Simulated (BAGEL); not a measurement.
# PBE0/def2-SVP (density fitting with qzvpp-jkfit) run of C3H3NO (oxazole)

Aim: the energy change on altering one bond length of C3H3NO (oxazole) at PBE0/def2-SVP (density fitting with qzvpp-jkfit), from 2 runs. 

The calculation is run with BAGEL 1.2.2.

4 further runs of the same task are left out: 4 set aside as unsound or not needed. Runs told in other sessions of the task aren't counted.

**Measured values to compare with.**

From NIST CCCBDB, for the gas: dipole moment 1.5 D.

The results are compared with them further down.

**1. The system as given**

The species is C3H3NO (8 atoms), meant as a singlet with charge 0. SMILES: `c1cocn1`. Geometry: relaxed at PBE0-D4/def2-TZVP.

Bond lengths: C1–C2 1.348 Å, C2–O3 1.358 Å, O3–C4 1.344 Å, C1–N5 1.382 Å, C4–N5 1.285 Å, C1–H6 1.078 Å, C2–H7 1.076 Å, C4–H8 1.079 Å. Some angles: C1–C2–O3 107.9°, C2–C1–N5 109.0°, C2–O3–C4 104.3°, O3–C4–N5 114.7°, C1–N5–C4 104.2°, C1–C2–H7 135.2°, O3–C2–H7 117.0°, C2–C1–H6 129.0°, N5–C1–H6 122.1°, O3–C4–H8 116.9°.

**2. A single-point energy at PBE0/def2-SVP (density fitting with qzvpp-jkfit)**

Input file input.json:

```json
{ "bagel": [

{
  "title": "molecule",
  "basis": "svp",
  "df_basis": "qzvpp-jkfit",
  "angstrom": true,
  "geometry": [
    { "atom": "C", "xyz": [   -0.061900,    0.929600,    0.395600 ] },
    { "atom": "C", "xyz": [    1.003400,    0.196300,    0.014100 ] },
    { "atom": "O", "xyz": [    0.543600,   -0.991000,   -0.459600 ] },
    { "atom": "C", "xyz": [   -0.792200,   -0.904500,   -0.335200 ] },
    { "atom": "N", "xyz": [   -1.214100,    0.202900,    0.162800 ] },
    { "atom": "H", "xyz": [   -0.086300,    1.920900,    0.818200 ] },
    { "atom": "H", "xyz": [    2.069100,    0.345200,    0.007300 ] },
    { "atom": "H", "xyz": [   -1.369200,   -1.756600,   -0.659100 ] }
  ]
},
{ "title": "ks", "xc_func": "pbe0", "charge": 0 },
{ "title": "print", "file": "orbitals.molden", "orbitals": true }

]}
```

Started as:

```console
$ BAGEL_NUM_THREADS=1 BAGEL input.json > input.out
```

Standard output:

```text
* using 1 threads per process

  ===============================================================
  ===============================================================

  *** Geometry ***

  { "atom" : "C", "xyz" : [     -0.116974,      1.756689,      0.747576 ] },
  { "atom" : "C", "xyz" : [      1.896151,      0.370953,      0.026645 ] },
  { "atom" : "O", "xyz" : [      1.027255,     -1.872719,     -0.868518 ] },
  { "atom" : "C", "xyz" : [     -1.497041,     -1.709257,     -0.633436 ] },
  { "atom" : "N", "xyz" : [     -2.294316,      0.383425,      0.307647 ] },
  { "atom" : "H", "xyz" : [     -0.163083,      3.629975,      1.546174 ] },
  { "atom" : "H", "xyz" : [      3.910032,      0.652333,      0.013795 ] },
  { "atom" : "H", "xyz" : [     -2.587413,     -3.319493,     -1.245518 ] },

  Number of auxiliary basis functions:      433

  Since a DF basis is specified, we compute 2- and 3-index integrals:
    o Being stored without compression. Storage requirement is 0.025 GB

  Number of basis functions:       85
  Number of electrons      :       36

    * METHOD: MOLECULE                             0.30

  *** Kohn-Sham DFT ***

    * Removing 16296 points whose weight is below 1.00e-10
    * Grid points: 102952

  === Nuclear Repulsion ===
   164.2114625628

       - DIIS with orbital gradients will be used.

  === KS iteration (pbe0 / svp) ===
      0       -213.06184041          0.16426378           0.87
      1       -192.16657314          0.19616612           0.41
      2       -206.13969715          0.20044017           0.40
      3       -237.83594531          0.10547556           0.41
      4       -235.74404817          0.12755703           0.42
      5       -245.33112857          0.02408380           0.40
      6       -245.43922394          0.01996264           0.40
      7       -245.60321655          0.00494788           0.41
      8       -245.61364880          0.00185233           0.40
      9       -245.61428385          0.00132623           0.40
     10       -245.61510612          0.00019146           0.41
     11       -245.61512272          0.00003595           0.41
     12       -245.61512331          0.00001407           0.41
     13       -245.61512338          0.00000865           0.53
     14       -245.61512339          0.00000667           0.55
     15       -245.61512341          0.00000100           0.55
     16       -245.61512341          0.00000022           0.55
     17       -245.61512341          0.00000015           0.54
     18       -245.61512341          0.00000005           0.49
     19       -245.61512341          0.00000002           0.41
     20       -245.61512341          0.00000000           0.41
    * SCF iteration converged.

    * Permanent dipole moment:
           (   -0.598415,     0.083336,     0.074770) a.u.

    * METHOD: KS                                  10.74

    * METHOD: PRINT                                0.02

  ===============================================================
```

It took 12 s on 1 thread of Intel Xeon Platinum 8259CL at 2.50GHz (Skylake/Cascade Lake), shared host; peak memory 0.41 GiB.

**3. The distorted shape**

Input file dft.json:

```json
{ "bagel": [

{
  "title": "molecule",
  "basis": "svp",
  "df_basis": "qzvpp-jkfit",
  "angstrom": true,
  "geometry": [
    { "atom": "C", "xyz": [   -0.042380,    0.136573,    0.057526 ] },
    { "atom": "C", "xyz": [    1.022920,   -0.596727,   -0.323974 ] },
    { "atom": "O", "xyz": [    0.563120,   -1.784027,   -0.797674 ] },
    { "atom": "C", "xyz": [   -0.772680,   -1.697527,   -0.673274 ] },
    { "atom": "N", "xyz": [   -1.194580,   -0.590127,   -0.175274 ] },
    { "atom": "H", "xyz": [   -0.086300,    1.920900,    0.818200 ] },
    { "atom": "H", "xyz": [    2.088620,   -0.447827,   -0.330774 ] },
    { "atom": "H", "xyz": [   -1.349680,   -2.549627,   -0.997174 ] }
  ]
},
{ "title": "ks", "xc_func": "pbe0" },
{ "title": "print", "file": "orbitals.molden", "orbitals": true }

]}
```

Started as:

```console
$ BAGEL_NUM_THREADS=1 BAGEL dft.json > dft.out
```

Standard output:

```text
* using 1 threads per process

  ===============================================================
  ===============================================================

  *** Geometry ***

  { "atom" : "C", "xyz" : [     -0.080087,      0.258086,      0.108708 ] },
  { "atom" : "C", "xyz" : [      1.933039,     -1.127651,     -0.612222 ] },
  { "atom" : "O", "xyz" : [      1.064143,     -3.371322,     -1.507385 ] },
  { "atom" : "C", "xyz" : [     -1.460154,     -3.207861,     -1.272303 ] },
  { "atom" : "N", "xyz" : [     -2.257429,     -1.115178,     -0.331220 ] },
  { "atom" : "H", "xyz" : [     -0.163083,      3.629975,      1.546174 ] },
  { "atom" : "H", "xyz" : [      3.946920,     -0.846270,     -0.625072 ] },
  { "atom" : "H", "xyz" : [     -2.550526,     -4.818097,     -1.884386 ] },

  Number of auxiliary basis functions:      433

  Since a DF basis is specified, we compute 2- and 3-index integrals:
    o Being stored without compression. Storage requirement is 0.025 GB

  Number of basis functions:       85
  Number of electrons      :       36

    * METHOD: MOLECULE                             0.27

  *** Kohn-Sham DFT ***

    * Removing 15466 points whose weight is below 1.00e-10
    * Grid points: 103782

  === Nuclear Repulsion ===
   161.5299780664

       - DIIS with orbital gradients will be used.

  === KS iteration (pbe0 / svp) ===
      0       -213.32463522          0.16282623           0.84
      1       -194.29272207          0.17354415           0.44
      2       -208.80601456          0.18898679           0.44
      3       -237.83067890          0.10234730           0.54
      4       -238.06879737          0.10415807           0.45
      5       -244.82062718          0.03395574           0.41
      6       -245.29763654          0.01842663           0.40
      7       -245.36791946          0.01352502           0.41
      8       -245.47205865          0.00255201           0.41
      9       -245.47558626          0.00108205           0.45
     10       -245.47609243          0.00026903           0.54
     11       -245.47612041          0.00013353           0.41
     12       -245.47612922          0.00002413           0.40
     13       -245.47612943          0.00001250           0.41
     14       -245.47612945          0.00001117           0.40
     15       -245.47612952          0.00000274           0.41
     16       -245.47612953          0.00000193           0.42
     17       -245.47612953          0.00000047           0.42
     18       -245.47612953          0.00000024           0.41
     19       -245.47612953          0.00000003           0.41
     20       -245.47612953          0.00000002           0.41
     21       -245.47612953          0.00000001           0.40
     22       -245.47612953          0.00000000           0.40
    * SCF iteration converged.

    * Permanent dipole moment:
           (   -0.542442,     0.268750,     0.149822) a.u.

    * METHOD: KS                                  11.16

    * METHOD: PRINT                                0.02

  ===============================================================
```

Run time: 12 s. Hardware: 1 thread of Intel Xeon Platinum 8259CL at 2.50GHz (Skylake/Cascade Lake), shared host; peak memory 0.42 GiB.

**4. What came out**

At PBE0/def2-SVP (density fitting with qzvpp-jkfit):

| quantity | value |
| --- | --- |
| first shape: total energy | -245.61512 Eh |
| first shape: dipole moment | 1.55 D |
| first shape: HOMO energy | -7.38 eV |
| first shape: LUMO energy | 0.02 eV |
| first shape: HOMO–LUMO gap | 7.40 eV |
| distorted shape: total energy | -245.47613 Eh |
| distorted shape: dipole moment | 1.59 D |
| distorted shape: HOMO energy | -7.56 eV |
| distorted shape: LUMO energy | -2.22 eV |
| distorted shape: HOMO–LUMO gap | 5.34 eV |
| energy change with the C1–H6 bond stretched from 1.078 to 1.940 Å | 3.782 eV |

In words: With the C1–H6 bond stretched from 1.078 to 1.940 Å the energy rises by 3.78 eV (87 kcal/mol). The first shape isn't relaxed at this level, so the change isn't measured from a minimum. A restricted reference can't describe the breaking bond well at this length. The measured dipole moment is 1.50 D (NIST CCCBDB); the computed value is 0.05 D (3 %) too high.
